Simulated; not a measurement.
TaS₃:
```yaml
crystal:
  lattice:
    - [9.79969, 0.00000, 0.00000]
    - [0.00000, 3.35977, 0.00000]
    - [-4.83164, 0.00000, 14.27762]
  atoms:
    - { symbol: Ta, position: [0.47873, 0.75000, 0.11657] }
    - { symbol: Ta, position: [0.52127, 0.25000, 0.88343] }
    - { symbol: Ta, position: [0.10993, 0.75000, 0.79655] }
    - { symbol: Ta, position: [0.89007, 0.25000, 0.20345] }
    - { symbol: Ta, position: [0.15516, 0.75000, 0.45898] }
    - { symbol: Ta, position: [0.84484, 0.25000, 0.54102] }
    - { symbol: S, position: [0.37537, 0.75000, 0.93571] }
    - { symbol: S, position: [0.62463, 0.25000, 0.06429] }
    - { symbol: S, position: [0.72172, 0.75000, 0.90256] }
    - { symbol: S, position: [0.27828, 0.25000, 0.09744] }
    - { symbol: S, position: [0.56247, 0.75000, 0.77038] }
    - { symbol: S, position: [0.43753, 0.25000, 0.22962] }
    - { symbol: S, position: [0.90972, 0.75000, 0.08864] }
    - { symbol: S, position: [0.09028, 0.25000, 0.91136] }
    - { symbol: S, position: [0.08592, 0.75000, 0.27906] }
    - { symbol: S, position: [0.91408, 0.25000, 0.72094] }
    - { symbol: S, position: [0.72830, 0.75000, 0.24506] }
    - { symbol: S, position: [0.27170, 0.25000, 0.75494] }
    - { symbol: S, position: [0.67043, 0.75000, 0.56804] }
    - { symbol: S, position: [0.32957, 0.25000, 0.43196] }
    - { symbol: S, position: [0.04099, 0.75000, 0.59252] }
    - { symbol: S, position: [0.95901, 0.25000, 0.40748] }
    - { symbol: S, position: [0.67967, 0.75000, 0.43295] }
    - { symbol: S, position: [0.32033, 0.25000, 0.56705] }
```

Relaxed with r²SCAN. Special points in fractions of this cell's reciprocal vectors: Γ (0.000, 0.000, 0.000); Z (0.000, 0.500, 0.000); D (0.000, 0.500, 0.500); B (0.000, 0.000, 0.500); A (-0.500, 0.000, 0.500); E (-0.500, 0.500, 0.500); C2 (-0.500, 0.500, 0.000); Y2 (-0.500, 0.000, 0.000).

List the band energies nearest the Fermi level at these points for the unnamed program at the r²SCAN level (PAW).

In eV from the Fermi level; about four levels below and three above (degenerate sets whole), none deeper than 8.9 eV; points with the same levels are listed once.

| k | below | above |
|---|---|---|
| Γ | -0.71 -0.66 -0.58 -0.42 | 0.15 0.63 0.87 |
| Z | -2.22 -2.22 -1.24 -1.24 | 1.04 1.04 1.62 1.62 |
| D | -2.17 -2.17 -1.26 -1.26 | 1.01 1.01 1.58 1.58 |
| B | -0.76 -0.72 -0.61 -0.41 | 0.29 0.62 0.96 |
| A | -0.79 -0.66 -0.43 -0.40 | 0.30 0.51 0.87 |
| E | -2.23 -2.23 -1.29 -1.29 | 0.98 0.98 1.60 1.60 |
| C2 | -2.22 -2.22 -1.31 -1.31 | 0.95 0.95 1.54 1.54 |
| Y2 | -0.84 -0.84 -0.46 -0.40 | 0.46 0.51 0.96 |

Space group P2_1/m. The workflow started from a Materials Project entry (that database holds measured and hypothetical structures alike); the Crystallography Open Database files this formula in space group No. 11, but the cells were not matched. Whether it is the stable phase at ambient conditions was not checked. The cell was relaxed with r²SCAN under the symmetry of its start; its stability against distortions is not shown here. No spin polarisation was allowed. A crystal of weakly bound layers computed without a dispersion correction: the cell and the soft elastic constants depend strongly on that. The measured gap is 0.18 eV (Peierls (charge-density-wave) gap 2Δ*, photoconduction spectrum; not a band gap of the undistorted cell; 0 K or low temperature; as given in V.E. Minakova, V.F. Nasretdinova, S.V. Zaitsev-Zotov, Physica B Condensed Matter (2014), arXiv:1411.0167); the undistorted cell computed here is metallic and cannot show that gap, so this is no test of the level. Spin–orbit coupling is left out wherever it is not named.

Potentials: the later of the program's two PAW sets.
